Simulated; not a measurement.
According to PBEsol in a plane-wave PAW code, GdN in the rock salt structure (Fm-3m) relaxes to a = 4.923 Å. N has 6 nearest neighbours from 2.46 Å (octahedral); Gd has 6 nearest neighbours from 2.46 Å (octahedral). Its formation energy from the elements is -1.70 eV/atom, with no fitted shifts.

Electronic character: metallic (no gap). The magnetic state found is ferromagnetic. The net moment is 3.50 μB per atom.

An equation-of-state fit gives a bulk modulus of 159 GPa. The elastic constants imply a Debye temperature near 456 K.

Measured, for comparison: a (Å) 4.974 [temperature not stated; as given in F. Natali, B.J. Ruck, N.O.V. Plank et al., Progress in Materials Science (2013), arXiv:1208.2410] against 4.923; B₀ (GPa) 192 [temperature not stated; as given in K Doll, Journal of Physics Condensed Matter (2008), arXiv:0801.3152] against 159. The calculation is for a static lattice.

The cell was relaxed with PBEsol under the symmetry of its start. The final state is ferromagnetic, chosen from 3 collinear starts compared on coarse meshes (ties went to the first, and starts can fall back to one state), not a proven ground state. The 4f shell is in the valence, and the state reached may lie above the lowest one. No Hubbard U is applied. A small band overlap can be real or an error of a semilocal functional. As this level gives no gap, shear constants depend on the k-mesh and smearing (Fermi–Dirac, 0.1 eV here). The references are the lowest solids computed at this level, not always the standard phases (solids in place of the gases). Scalar-relativistic: spin–orbit coupling is off unless named, which matters more the heavier the elements.

Potentials: the later of the program's two PAW sets.
